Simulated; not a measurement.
# SiNH (singlet): one geometry, many settings at distance Si1–N2 = 1.546 Å

What do other methods and options give for SiNH (singlet) at this geometry, and how long do they take?

Method: the settings change from run to run; program: unnamed code, Gaussian basis.

19 further runs of the same task are left out: 18 that didn't finish, 1 set aside as unsound or not needed.

**1. The system**

The geometry derives from a PBE0/def2-TZVP stationary point (not a proven minimum). One bond is set to the value named and the two fragments are kept rigid.

3 atoms, charge 0, spin multiplicity 1.

Atoms are counted from 1 here; the program's logs count them from 0.

Bond lengths: Si1–N2 1.546 Å, N2–H3 1.000 Å. Angles: Si1–N2–H3 180.0°.

**2. NEVPT2(2,2)/def2-SVP**

The input, in.yaml:

```yaml
crystal:
  periodic: [false, false, false]
  atoms:
    - {symbol: Si, position_ang: [0.000000, 0.000000, -1.363630]}
    - {symbol: N, position_ang: [0.000000, 0.000000, 0.182007]}
    - {symbol: H, position_ang: [0.000000, 0.000000, 1.181623]}
basis:
  gaussian: {orbitals: def2-SVP, fitting: {mean_field: def2-universal-jkfit}}
correlation: {method: sc_nevpt2, electrons: outside_noble_gas, active_space: {window: {electrons: 2, orbitals: 2}}}
accuracy: high
```

Launch:

```sh
dft run in.yaml --threads 1 --pin off --events-out ev --progress --plain --max-ram 2393MiB
```

Standard output:

```text
Functional definition: HF
  name "HF"
  cite "Fock, Z. Phys. 61, 126 (1930) doi:10.1007/BF01340294"
  parent pbe
  exchange = exact_x
  correlation = 0
223 factors; integrals over basis functions are off by at most 1.8e-1 eV
mean field evaluation 1: about -9351.6573 eV, gradient 3.9e1 eV
mean field evaluation 2: about -9351.9950 eV, gradient 3.7e1 eV
mean field evaluation 4: about -9355.2550 eV, gradient 4.5e-1 eV
mean field evaluation 8: about -9355.2563 eV, gradient 1.9e-8 eV
mean field -9355.25626281 eV, -343.7993264377 hartree, gradient 1.9e-8 eV, S^2 0.000000; 0 other end points of the search recorded, 0 dependent functions left out
reference -9355.25626281 eV, -343.7993264377 hartree; 11, 11 occupied and 26, 26 virtual orbitals, 223 factors
state -9355.82629112 eV, -343.8202745919 hartree
state -9355.82629112 eV, -343.8202745919 hartree; corrected -9362.10094444 eV, -344.0508638482 hartree
Total energy: -9362.10094444 eV, -344.0508638482 hartree
```

It took 1.9 s on 1 thread of AMD EPYC, shared host.

From the report: 4 determinants; active occupations 1.94, 0.06.

**3. HF/6-31G***

The input, in.yaml:

```yaml
crystal:
  periodic: [false, false, false]
  atoms:
    - {symbol: Si, position_ang: [0.000000, 0.000000, -1.363630]}
    - {symbol: N, position_ang: [0.000000, 0.000000, 0.182007]}
    - {symbol: H, position_ang: [0.000000, 0.000000, 1.181623]}
basis:
  gaussian: {orbitals: "6-31G*"}
magnetization: {spin_polarized: true, initial_magnetization: 0}
hamiltonian: {xc: hf}
output: {orbitals: {seedname: orbitals}}
```

The command is unchanged.

Standard output:

```text
Functional definition: HF
  name "HF"
  cite "Fock, Z. Phys. 61, 126 (1930) doi:10.1007/BF01340294"
  parent pbe
  exchange = exact_x
  correlation = 0
335 factors; integrals over basis functions are off by at most 9.5e-4 eV
mean field evaluation 1: about -9354.9471 eV, gradient 2.8e1 eV
mean field evaluation 2: about -9354.9654 eV, gradient 2.8e1 eV
mean field evaluation 4: about -9358.4435 eV, gradient 1.9e0 eV
mean field evaluation 8: about -9358.4792 eV, gradient 7.8e-2 eV
mean field evaluation 16: about -9358.0163 eV, gradient 2.5e0 eV
mean field evaluation 32: about -9358.4708 eV, gradient 2.8e-1 eV
mean field -9358.47925658 eV, -343.9177692743 hartree, gradient 3.9e-5 eV, S^2 0.000000; 0 other end points of the search recorded, 0 dependent functions left out
reference -9358.47925658 eV, -343.9177692743 hartree; 11, 11 occupied and 25, 25 virtual orbitals, 335 factors
Total energy: -9358.47925658 eV, -343.9177692743 hartree
```

Wall time 1.5 s (1 thread of AMD EPYC, shared host).

From the report: ⟨S²⟩ of the determinant 0.000 (pure singlet: 0.00).

**4. MP2 on RHF/6-31G**

The input, in.yaml:

```yaml
crystal:
  periodic: [false, false, false]
  atoms:
    - {symbol: Si, position_ang: [0.000000, 0.000000, -1.363630]}
    - {symbol: N, position_ang: [0.000000, 0.000000, 0.182007]}
    - {symbol: H, position_ang: [0.000000, 0.000000, 1.181623]}
basis:
  gaussian: {orbitals: 6-31G}
magnetization: {spin_polarized: false}
correlation: {method: mp2, electrons: outside_noble_gas}
```

The command is unchanged.

Standard output:

```text
Functional definition: HF
  name "HF"
  cite "Fock, Z. Phys. 61, 126 (1930) doi:10.1007/BF01340294"
  parent pbe
  exchange = exact_x
  correlation = 0
305 factors; integrals over basis functions are off by at most 2.4e-4 eV
mean field evaluation 1: about -9353.6202 eV, gradient 3.8e1 eV
mean field evaluation 2: about -9353.6234 eV, gradient 3.8e1 eV
mean field evaluation 4: about -9357.1011 eV, gradient 2.1e0 eV
mean field evaluation 8: about -9357.1225 eV, gradient 2.3e-5 eV
mean field -9357.12251325 eV, -343.8679098765 hartree, gradient 2.2e-6 eV, S^2 0.000000; 0 other end points of the search recorded, 0 dependent functions left out
6 core orbitals not correlated: weight in the atoms' cores, before any rotation towards them, 1.000 or more for the frozen orbitals, at most 0.000 for the correlated occupied ones
reference -9357.12251325 eV, -343.8679098765 hartree; 5, 5 occupied and 13, 13 virtual orbitals, 305 factors
second order -4.75628268 eV of doubles, -0.00000000 eV of singles
Total energy: -9361.87879593 eV, -344.0427000410 hartree
```

Run time: 0.82 s. Hardware: 1 thread of AMD EPYC, shared host.

**5. MRCISD+Q(relaxed)(2,5)/6-31G**

Changes to in.yaml since step 4:

```diff
@@ -8,3 +8,2 @@
   gaussian: {orbitals: 6-31G}
-magnetization: {spin_polarized: false}
-correlation: {method: mp2, electrons: outside_noble_gas}
+correlation: {method: fic_mrcisd_q_relaxed, electrons: outside_noble_gas, active_space: {window: {electrons: 2, orbitals: 5}}}
```

Same command.

Standard output, shortened:

```text
Functional definition: HF
  name "HF"
  cite "Fock, Z. Phys. 61, 126 (1930) doi:10.1007/BF01340294"
  parent pbe
[...]
305 factors; integrals over basis functions are off by at most 2.4e-4 eV
[...]
mean field -9357.12251325 eV, -343.8679098765 hartree, gradient 2.2e-6 eV, S^2 0.000000; 0 other end points of the search recorded, 0 dependent functions left out
reference -9357.12251325 eV, -343.8679098765 hartree; 11, 11 occupied and 13, 13 virtual orbitals, 305 factors
state -9357.79255473 eV, -343.8925334468 hartree
contracted CI cycle   1: correlation 0.00000000 eV, 0.0000000000 hartree, residual 1.60e1 eV
contracted CI cycle   2: correlation -3.61809211 eV, -0.1329624327 hartree, residual 3.99e0 eV
contracted CI cycle   3: correlation -3.93548864 eV, -0.1446265399 hartree, residual 1.67e0 eV
contracted CI cycle   4: correlation -3.99058521 eV, -0.1466513017 hartree, residual 6.51e-1 eV
contracted CI cycle   5: correlation -3.99976784 eV, -0.1469887569 hartree, residual 2.57e-1 eV
contracted CI cycle   6: correlation -4.00140296 eV, -0.1470488464 hartree, residual 1.04e-1 eV
contracted CI cycle   7: correlation -4.00164897 eV, -0.1470578871 hartree, residual 5.00e-2 eV
contracted CI cycle   8: correlation -4.00169792 eV, -0.1470596861 hartree, residual 1.89e-2 eV
contracted CI cycle   9: correlation -4.00170512 eV, -0.1470599507 hartree, residual 7.27e-3 eV
contracted CI cycle  10: correlation -4.00170608 eV, -0.1470599861 hartree, residual 2.43e-3 eV
contracted CI cycle  11: correlation -4.00170620 eV, -0.1470599903 hartree, residual 8.31e-4 eV
state -9357.79255473 eV, -343.8925334468 hartree; corrected -9362.15848991 eV, -344.0529786052 hartree
Total energy: -9362.15848991 eV, -344.0529786052 hartree
```

Wall time 6 s (1 thread of AMD EPYC, shared host).

From the report: 13 determinants; active occupations 1.93, 0.07, 0.00, 0.00, 0.00.

**6. BCCD(T) on RHF/def2-TZVP**

The input, in.yaml:

```yaml
crystal:
  periodic: [false, false, false]
  atoms:
    - {symbol: Si, position_ang: [0.000000, 0.000000, -1.363630]}
    - {symbol: N, position_ang: [0.000000, 0.000000, 0.182007]}
    - {symbol: H, position_ang: [0.000000, 0.000000, 1.181623]}
basis:
  gaussian: {orbitals: def2-TZVP}
magnetization: {spin_polarized: false}
correlation: {method: bccd_t, electrons: valence}
```

Same command.

Standard output, shortened:

```text
Functional definition: HF
  name "HF"
  cite "Fock, Z. Phys. 61, 126 (1930) doi:10.1007/BF01340294"
  parent pbe
[...]
469 factors; integrals over basis functions are off by at most 1.6e-3 eV
[...]
mean field -9359.91781436 eV, -343.9706352977 hartree, gradient 2.4e-6 eV, S^2 0.000000; 0 other end points of the search recorded, 0 dependent functions left out
6 core orbitals not correlated: weight in the atoms' cores, before any rotation towards them, 1.000 or more for the frozen orbitals, at most 0.000 for the correlated occupied ones
reference -9359.91781436 eV, -343.9706352977 hartree; 5, 5 occupied and 63, 63 virtual orbitals, 469 factors
second order -8.25306947 eV of doubles, -0.00000000 eV of singles
cycle   1  -8.16118816 eV  change    9.2e-2 eV  update   1.0e-1
[...]
cycle  11  -8.51581860 eV  change    1.9e-6 eV  update   1.4e-6
perturbative correction -0.49182692 eV, -0.0180743059 hartree
Total energy: -9368.92545989 eV, -344.3016601651 hartree
```

It took 5.5 s on 1 thread of AMD EPYC, shared host.

From the report: correlation -9.0076 eV; largest double amplitude 0.07.

**7. CASCI(6,4)/6-31G**

The input, in.yaml:

```yaml
crystal:
  periodic: [false, false, false]
  atoms:
    - {symbol: Si, position_ang: [0.000000, 0.000000, -1.363630]}
    - {symbol: N, position_ang: [0.000000, 0.000000, 0.182007]}
    - {symbol: H, position_ang: [0.000000, 0.000000, 1.181623]}
basis:
  gaussian: {orbitals: 6-31G}
correlation: {active_space: {window: {electrons: 6, orbitals: 4}, fixed_orbitals: true, states: [{multiplicity: 1, weights: [1, 0.5, 0.5]}, {multiplicity: 3, weights: [1]}], root: 0}}
accuracy: high
output: {forces: true}
```

The command is unchanged.

Standard output, shortened:

```text
Functional definition: HF
  name "HF"
  cite "Fock, Z. Phys. 61, 126 (1930) doi:10.1007/BF01340294"
  parent pbe
[...]
520 factors; integrals over basis functions are off by at most 3.0e-9 eV
[...]
mean field -9357.12259156 eV, -343.8679127543 hartree, gradient 2.3e-8 eV, S^2 0.000000; 0 other end points of the search recorded, 0 dependent functions left out
reference -9357.12259156 eV, -343.8679127543 hartree; 11, 11 occupied and 13, 13 virtual orbitals, 520 factors
state -9357.45362238 eV, -343.8800779127 hartree
state -9352.20632457 eV, -343.6872432748 hartree
state -9349.99454627 eV, -343.6059619214 hartree
state -9352.53108283 eV, -343.6991779206 hartree
[...]
WARN: the results are in doubt because the space or a class takes a part of the degenerate orbitals at 2.0992 eV
Total energy: -9357.45362238 eV, -343.8800779127 hartree
Atom 0 at     0.000000     0.000000    -1.363630 Å, force    -0.000000    -0.000000    -1.980128 eV/Å
Atom 1 at     0.000000     0.000000     0.182007 Å, force     0.000000     0.000000     2.750932 eV/Å
Atom 2 at     0.000000     0.000000     1.181623 Å, force    -0.000000    -0.000000    -0.770804 eV/Å
Dipole moment:     0.000000     0.000000    -0.001743 e Å
In doubt: the space or a class takes a part of the degenerate orbitals at 2.0992 eV
```

Wall time 1.9 s (1 thread of AMD EPYC, shared host).

From the report: 6 determinants; active occupations (of the averaged states) 1.99, 1.83, 1.48, 0.69. Mind the lines of doubt at the end of the log.

**8. NEVPT4(SD)(6,6)/6-31G***

The input, in.yaml:

```yaml
crystal:
  periodic: [false, false, false]
  atoms:
    - {symbol: Si, position_ang: [0.000000, 0.000000, -1.363630]}
    - {symbol: N, position_ang: [0.000000, 0.000000, 0.182007]}
    - {symbol: H, position_ang: [0.000000, 0.000000, 1.181623]}
basis:
  gaussian: {orbitals: "6-31G*"}
hamiltonian: {pseudopotentials: {relativity: none}}
correlation: {method: fic_nevpt4_sd, electrons: outside_noble_gas, active_space: {window: {electrons: 6, orbitals: 6}}}
accuracy: high
scf: {lower_state_search: off}
```

Same command.

Standard output, shortened:

```text
Functional definition: HF
  name "HF"
  cite "Fock, Z. Phys. 61, 126 (1930) doi:10.1007/BF01340294"
  parent pbe
[...]
646 factors; integrals over basis functions are off by at most 3.1e-9 eV
[...]
mean field -9358.47930942 eV, -343.9177712159 hartree, gradient 5.7e-9 eV, S^2 0.000000; 0 other end points of the search recorded, 0 dependent functions left out
reference -9358.47930942 eV, -343.9177712159 hartree; 11, 11 occupied and 25, 25 virtual orbitals, 646 factors
state -9361.12145093 eV, -344.0148681258 hartree
state -9361.12145093 eV, -344.0148681258 hartree; corrected -9365.64936676 eV, -344.1812659631 hartree
Total energy: -9365.64936676 eV, -344.1812659631 hartree
Checks for a lower state left out: stability, starts, cluster_reference, orbital_swaps, neighbouring_geometries, increment
```

Run time: 3.7 s. Hardware: 1 thread of AMD EPYC, shared host.

From the report: 112 determinants; active occupations 1.98, 1.95, 1.95, 0.05, 0.05, 0.02.

**9. CASCI(6,3)/def2-SVP**

The input, in.yaml:

```yaml
crystal:
  periodic: [false, false, false]
  atoms:
    - {symbol: Si, position_ang: [0.000000, 0.000000, -1.363630]}
    - {symbol: N, position_ang: [0.000000, 0.000000, 0.182007]}
    - {symbol: H, position_ang: [0.000000, 0.000000, 1.181623]}
basis:
  gaussian: {orbitals: def2-SVP}
correlation: {active_space: {window: {electrons: 6, orbitals: 3}, fixed_orbitals: true}}
accuracy: high
```

Same command.

Standard output:

```text
Functional definition: HF
  name "HF"
  cite "Fock, Z. Phys. 61, 126 (1930) doi:10.1007/BF01340294"
  parent pbe
  exchange = exact_x
  correlation = 0
652 factors; integrals over basis functions are off by at most 3.9e-9 eV
mean field evaluation 1: about -9351.6516 eV, gradient 3.9e1 eV
mean field evaluation 2: about -9351.6570 eV, gradient 3.9e1 eV
mean field evaluation 4: about -9355.2280 eV, gradient 2.5e0 eV
mean field evaluation 8: about -9355.2573 eV, gradient 6.3e-5 eV
mean field -9355.25728377 eV, -343.7993639573 hartree, gradient 2.8e-8 eV, S^2 0.000000; 0 other end points of the search recorded, 0 dependent functions left out
reference -9355.25728377 eV, -343.7993639573 hartree; 11, 11 occupied and 26, 26 virtual orbitals, 652 factors
state -9355.25728377 eV, -343.7993639573 hartree
Total energy: -9355.25728377 eV, -343.7993639573 hartree
```

Run time: 0.96 s. Hardware: 1 thread of AMD EPYC, shared host.

From the report: 1 determinant; active occupations 2.00, 2.00, 2.00. With so small a space the active step adds no correlation: the energy is the mean field's.

**10. BCCD/cc-pVTZ-DK**

The input, in.yaml:

```yaml
crystal:
  periodic: [false, false, false]
  atoms:
    - {symbol: Si, position_ang: [0.000000, 0.000000, -1.363630]}
    - {symbol: N, position_ang: [0.000000, 0.000000, 0.182007]}
    - {symbol: H, position_ang: [0.000000, 0.000000, 1.181623]}
basis:
  gaussian: {orbitals: cc-pVTZ-DK}
magnetization: {spin_polarized: false}
hamiltonian: {xc: {name: r2SCAN}}
correlation: {method: bccd, electrons: outside_noble_gas}
scf: {lower_state_search: full}
```

Launched as before.

Standard output, shortened:

```text
Functional definition: r2SCAN
  name "r2SCAN"
  cite "Furness, Kaplan, Ning, Perdew & Sun, J. Phys. Chem. Lett. 11, 8208 (2020) doi:10.1021/acs.jpclett.0c02405"
  cite "Furness, Kaplan, Ning, Perdew & Sun, J. Phys. Chem. Lett. 11, 9248 (2020) doi:10.1021/acs.jpclett.0c03077"
  parent r2scan
[...]
466 factors; integrals over basis functions are off by at most 1.5e-3 eV
[...]
mean field -9399.65537126 eV, -345.4309635787 hartree, gradient 4.5e-6 eV, S^2 0.000000; 0 other end points of the search recorded, 0 dependent functions left out
6 core orbitals not correlated: weight in the atoms' cores, before any rotation towards them, 1.000 or more for the frozen orbitals, at most 0.000 for the correlated occupied ones
reference -9376.74023853 eV, -344.5888479831 hartree; 5, 5 occupied and 67, 67 virtual orbitals, 466 factors
second order -8.86416416 eV of doubles, -0.23329978 eV of singles
cycle   1  -8.48353079 eV  change    6.0e-1 eV  update   1.2e-1
[...]
cycle  10  -8.93617494 eV  change    9.8e-6 eV  update   5.2e-6
Total energy: -9385.67641347 eV, -344.9172463551 hartree
Relativity: scalar
```

Run time: 9.5 s. Hardware: 1 thread of AMD EPYC, shared host.

From the report: correlation -8.9362 eV; largest double amplitude 0.07.

**11. All runs side by side**

Where basis and cores are those of an earlier FCI/6-31G run (-9362.2452 eV), and the state is the same kind, the miss against it is given. † marks a result that the program doubts.

```tsv
level	correlated	functions	energy (eV)	from FCI (meV)	time
NEVPT2(2,2)/def2-SVP	outside noble gas	37	-9362.1009		1.9 s
HF/6-31G*		36	-9358.4793		1.5 s
MP2 on RHF/6-31G	outside noble gas	24	-9361.8788	366.4	0.82 s
MRCISD+Q(relaxed)(2,5)/6-31G	outside noble gas	24	-9362.1585	86.7	6 s
BCCD(T) on RHF/def2-TZVP	valence	74	-9368.9255		5.5 s
CASCI(6,4)/6-31G (lowest root of an average) †		24	-9357.4536		1.9 s
NEVPT4(SD)(6,6)/6-31G*	outside noble gas	36	-9365.6494		3.7 s
CASCI(6,3)/def2-SVP		37	-9355.2573		0.96 s
BCCD/cc-pVTZ-DK (on r2SCAN orbitals)	outside noble gas	78	-9385.6764		9.5 s
```

**12. What came out**

```
quantity                                        value
    runs                                            9
quickest                     MP2 on RHF/6-31G, 0.82 s
 slowest  BCCD/cc-pVTZ-DK (on r2SCAN orbitals), 9.5 s
```

In words: Total energies in different bases, with other cores or another treatment of relativity can't be set against each other. BCCD/cc-pVTZ-DK (on r2SCAN orbitals) took 12 times as long as MP2 on RHF/6-31G; the jobs differ in more than the method. Among the correlated runs with a miss given, it spans +87 to +366 meV.
